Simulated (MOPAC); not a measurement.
# CO2 (carbon dioxide) at MNDO

We compute a structure relaxation of CO2 (carbon dioxide). 

Program for the calculation: MOPAC 23.2.5.

10 further runs of the same task are left out: 10 set aside as unsound or not needed.

### Step 1. The system as given

CO2 has 3 atoms, charge 0, and is taken as a singlet. As SMILES, `O=C=O`. All atoms were displaced at random from a relaxed shape. The run starts from this shape.

Bond lengths: O1–C2 1.134 Å, C2–O3 1.148 Å. Angles: O1–C2–O3 178.2°.

### Step 2. A geometry optimisation at MNDO

File input.mop:

```
mndo gnorm=0.05 disp ef cycles=300 mullik singlet gradients aux(precision=9) threads=1
CO2
O=C=O
O      0.375087 1    -1.081120 1     0.082461 1
C     -0.002808 1    -0.015173 1     0.006166 1
O     -0.360857 1     1.071372 1    -0.095129 1
```

Command:

```console
$ mopac input.mop
```

**Question.** What will come out? Wanted: total energy at the end; dipole moment; HOMO energy; LUMO energy; HOMO–LUMO gap; heat of formation.

**Answer.** As computed:

Level: MNDO.

| quantity | value |
| --- | --- |
| total energy at the end | -28.37307 Eh |
| dipole moment | 0.00 D |
| HOMO energy | -12.79 eV |
| LUMO energy | 0.85 eV |
| HOMO–LUMO gap | 13.64 eV |
| heat of formation | -75.1 kcal/mol |

**Reading.** At the final geometry: Bond lengths: O1–C2 1.186 Å, C2–O3 1.186 Å. Angles: O1–C2–O3 180.0°. The optimisation took 18 steps and changed the energy by -0.320 eV. The measured heat of formation at 298 K is -94.0 kcal/mol (Active Thermochemical Tables); the method is off by +18.9 kcal/mol.

**Sources of the measured values.**

From Active Thermochemical Tables, for the gas at 298.15 K: heat of formation -94 kcal/mol.

Time and hardware: the MOPAC run behind this (3 atoms in its input) took 0.06 s on one thread of Arm Neoverse N1. The host was shared with other jobs, which can slow a run.
